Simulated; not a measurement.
An unnamed-code run. Input:

Unnamed-code input:
```yaml
crystal:
  lattice:
    - [1.6488816315, -5.3438420253, 0.0]
    - [1.6488816315, 5.3438420253, 0.0]
    - [0.0, 0.0, 4.4727537025]
  atoms:
    - { symbol: P, position: [0.4012025364, 0.5987974636, 0.5856077365] }
    - { symbol: P, position: [0.5987974636, 0.4012025364, 0.4143922635] }
    - { symbol: P, position: [0.9012025364, 0.0987974636, 0.9143922635] }
    - { symbol: P, position: [0.0987974636, 0.9012025364, 0.0856077365] }
kpoints:
  mp_grid: { grid: [13, 13, 9] }
  band_path:
    path:
      - [[0.0, 0.0, 0.0], [-0.5, 0.5, 0.0], [-0.2738019066, 0.7261980934, 0.0]]  # Γ-Y-C_0
      - [[0.2738019066, 0.2738019066, 0.0], [0.0, 0.0, 0.0], [0.0, 0.0, 0.5], [0.2738019066, 0.2738019066, 0.5]]  # Σ_0-Γ-Z-A_0
      - [[-0.2738019066, 0.7261980934, 0.5], [-0.5, 0.5, 0.5], [-0.5, 0.5, 0.0]]  # E_0-T-Y
      - [[0.0, 0.0, 0.0], [0.0, 0.5, 0.0], [0.0, 0.5, 0.5], [0.0, 0.0, 0.5], [-0.5, 0.5, 0.5]]  # Γ-S-R-Z-T
    npoints: 10
hamiltonian:
  xc: r2scan
  dispersion: d4
  pseudopotentials: { paw: { folder: ./paw }, kind: paw }
scf:
  n_extra_bands: 8
  convergence: { dr2_threshold: 0.0000000001 }
  occupations: { method: gaussian, width: 0.05 }
checkpoint: { write: metal.run }
output:
  forces: true
  stress: true
  eigenvalues: true
  cutoff_correction: 700 eV
  dos:
    e_range: [-15.0, 12.0]
    de: 0.05
    nscf_kmesh: { grid: [20, 20, 14] }
    projected: { site_lists: { cell: [P] } }
```

Output (shortened):

```
Pseudopotentials: kind: paw
Pseudopotential: P, paw, valence charge 5
Functional definition: r2SCAN
Crystal: 4 atoms, lattice volume = 78.822 Å³
Basis set: ecut = 500 eV, 1981 PW (Γ), exchange–correlation on 180×180×144 points (64 copies of the dense FFT grid, shifted against one another)
Bands: 18, of which v1, the nominal top of the filled ones, is band 10 counted from 1 (9 counted from 0)
Symmetry: 8 space group operations
Space group: Cmce (ITA 64), of the structure as read, at distance tolerance 4.3e-5 Å
k-points: 245 of 1521
PAW frozen core: P, regenerated for the run's functional
Initial density: superposition of atomic densities (chi_scale 0.1, normalization cell)
Initial wavefunctions: pseudopotential atomic-orbital guess
Eigensolver: davidson
Functional: x = r2scan, c = r2scan; τ floored in thin density (d = 2e-4 eV/Å³)
SCF iter   1: F=—  HF=-3037.149379 eV  |F-HF|=—  |Δ(HF+E_count)|=         —  Δρ=3.95e-2  dr2=7.79e-1  dr2_τ=4.63e-2  ethr=3.10e-3  ⟨swp⟩=7.8  Hψ=32279  notcnv=0  defer=24
all-band conjugate gradients solve this SCF's bands
preconditioner: auto → none
SCF iter   2: F=—  HF=-3037.202668 eV  |F-HF|=—  |Δ(HF+E_count)|=   5.33e-2  Δρ=1.98e-2  dr2=1.80e-1  dr2_τ=2.89e-3  ethr=3.10e-3  ⟨swp⟩=2.0  Hψ=7705  notcnv=0  defer=623
SCF iter   3: F=—  HF=-3037.223169 eV  |F-HF|=—  |Δ(HF+E_count)|=   2.05e-2  Δρ=2.17e-3  dr2=1.11e-2  dr2_τ=1.21e-4  ethr=9.01e-4  ⟨swp⟩=2.8  Hψ=6549  notcnv=0  defer=623
SCF iter   4: F=—  HF=-3037.220288 eV  |F-HF|=—  |Δ(HF+E_count)|=   2.88e-3  Δρ=5.96e-4  dr2=5.70e-4  dr2_τ=7.85e-6  ethr=5.54e-5  ⟨swp⟩=2.2  Hψ=6683  notcnv=0  defer=623
SCF iter   5: F=—  HF=-3037.220192 eV  |F-HF|=—  |Δ(HF+E_count)|=   9.65e-5  Δρ=1.57e-4  dr2=1.71e-5  dr2_τ=1.89e-7  ethr=2.85e-6  ⟨swp⟩=2.3  Hψ=5962  notcnv=0  defer=623
SCF iter   6: F=—  HF=-3037.220197 eV  |F-HF|=—  |Δ(HF+E_count)|=   5.07e-6  Δρ=2.43e-5  dr2=2.49e-7  dr2_τ=1.18e-8  ethr=8.56e-8  ⟨swp⟩=2.5  Hψ=6708  notcnv=0  defer=623
SCF iter   7: F=—  HF=-3037.220203 eV  |F-HF|=—  |Δ(HF+E_count)|=   6.10e-6  Δρ=2.67e-6  dr2=3.98e-9  dr2_τ=2.19e-10  ethr=1.25e-9  ⟨swp⟩=2.6  Hψ=7166  notcnv=0  defer=623
SCF iter   8: F=—  HF=-3037.220203 eV  |F-HF|=—  |Δ(HF+E_count)|=   2.38e-9  Δρ=6.77e-7  dr2=2.60e-10  dr2_τ=8.73e-12  ethr=1.99e-11  ⟨swp⟩=2.8  Hψ=7029  notcnv=0  defer=623
SCF iter   9: F=-3037.220203 eV  HF=-3037.220203 eV  |F-HF|=2.73e-12  |Δ(HF+E_count)|=  1.09e-10  Δρ=9.65e-8  dr2=7.97e-12  dr2_τ=1.62e-13  ethr=1.00e-12  ⟨swp⟩=12.0  Hψ=25955  notcnv=0
SCF 1 converged in 9 iterations: F = -3037.220203 eV  dr2 = 7.97e-12
NSCF: frozen V_eff on 114 k-points
NSCF: frozen V_eff on 888 k-points
SCF converged after 9 iterations
Free energy (F): -3037.220203 eV
Harris-Foulkes:  -3037.220203 eV  (|F-HF|=2.73e-12)
Internal energy: -3037.220174 eV  (E = F + TS)
E sigma→0 (E₀):  -3037.220189 eV
Entropy (-TS):   -0.000029 eV (-0.007 meV/atom)
Estimated correction to a cutoff of 700 eV: -0.002536 eV
Fermi energy:    7.358707 eV
--- Per-component energies (eV) ---
  E_band       = 0.529738
  E_kinetic    = 274.839623
  E_local      = -293.277399  (includes V_loc(G=0)·N_el)
  E_nonlocal   = 126.646373
  E_hartree    = 86.475734
  E_xc         = -272.527770
  E_vxc        = -262.093013  (∫ρ·V_xc dr)
  E_paw        = -2264.119432  (= ΣΔE_a)
  E_vpaw       = -30.508221  (= ΣTr[D̂ρ^β])
  E_aug_tail   = -0.000001  (compensation charges beyond the density's cutoff)
  E_vtau       = 11.970927  (kinetic-family band-sum trace: ∫τ·v_τ [+ j·A + Jᵃ·Aᵃ] dr)
  E_ewald      = -694.329071
  E_disp       = -0.564864  (pairwise vdW)
  E_core_change = -0.363369  (= ΣΔE_core)
  E_smearing   = -0.000029  (= −TS)
  E_closure    =  0.000000  (closes the sum)
  Σ components = -3037.220203   (vs F -3037.220203, Δ=0.00e0)
  [band-id]    e_kinetic+e_local+e_nonlocal+2·e_hartree+e_vxc+e_vpaw+e_augmentation_tail+e_vtau = 0.529758   (vs E_band 0.529738, Δ=2.07e-5)
--- Forces (eV/Å), atoms counted from 1 ---
  atom   1  P      0.00000000     0.00765270     0.00370077
  atom   2  P      0.00000000    -0.00765270    -0.00370077
  atom   3  P      0.00000000     0.00765270    -0.00370077
  atom   4  P      0.00000000    -0.00765270     0.00370077
  max |Σ_I F_I| component: 8.67e-19 eV/Å
--- Stress (GPa, compression-positive) ---
       -0.088526       0.000000       0.000000
        0.000000       0.075192       0.000000
        0.000000       0.000000      -0.039691
  P = ⅓ Tr σ = -0.0177 GPa (-0.177 kbar)
  The stress holds the Pulay correction. Without it, at fixed plane waves, as pw.x and ABINIT print it: P = -0.0340 GPa
  The stress includes an estimate of the error left by incomplete SCF convergence (largest component  0.0000 GPa …
--- Band table (eV; the first three rows and the last of 245) ---
  k-point 0: bands = ["-9.4638", "-6.4559", "-2.9770", "-0.0238", "2.0751", "2.2265", "2.8810", "4.2279", "4.4428", "5.8162", "7.8876", "8.4629", "9.3014", "10.2702", "12.8733", "13.9145", "14.6632", "15.0028"]
  k-point 1: bands = ["-9.3943", "-6.5672", "-2.9888", "-0.0953", "1.8879", "2.3612", "2.9320", "4.4127", "4.7385", "5.3236", "8.2841", "8.6751", "9.2093", "10.1608", "12.4591", "13.4099", "14.9717", "15.2215"]
  k-point 2: bands = ["-9.1887", "-6.8886", "-2.9410", "-0.4279", "1.5640", "3.0801", "3.1035", "4.3145", "4.4411", "5.6261", "8.6098", "8.9414", "9.5551", "9.9557", "11.6892", "12.9406", "14.6551", "15.3884"]
  k-point 244: bands = ["-8.3080", "-7.8572", "-2.9144", "-2.3859", "3.5300", "3.8766", "3.9976", "4.4469", "4.9668", "5.7415", "8.6949", "8.8630", "9.8774", "10.2092", "10.2694", "10.7228", "13.4112", "13.5083"]
  band table: 18 of 18 bands, residual norms ≤ 1.0e-3 eV
```

Cost: about 2.4 core-minutes (a rough figure) on shared cores.

Symmetry was held in the r²SCAN+D4 relaxation. The measured gap of black phosphorus is 0.35 eV (temperature not stated; as given in arXiv:1807.05623), which this level misses: its gap is nearly closed. At Y, which is on the band path but not on the SCF mesh, bands 10 and 11 lie at −0.027 and +0.007 eV from the Fermi level; the gap on the mesh is 0.11 eV.

Potentials: the earlier of the program's two PAW sets. The files were generated under PBE; for other functionals the program regenerates the frozen cores, and for LDA and PBEsol the local potential too.

The unnamed code is a plane-wave DFT program.
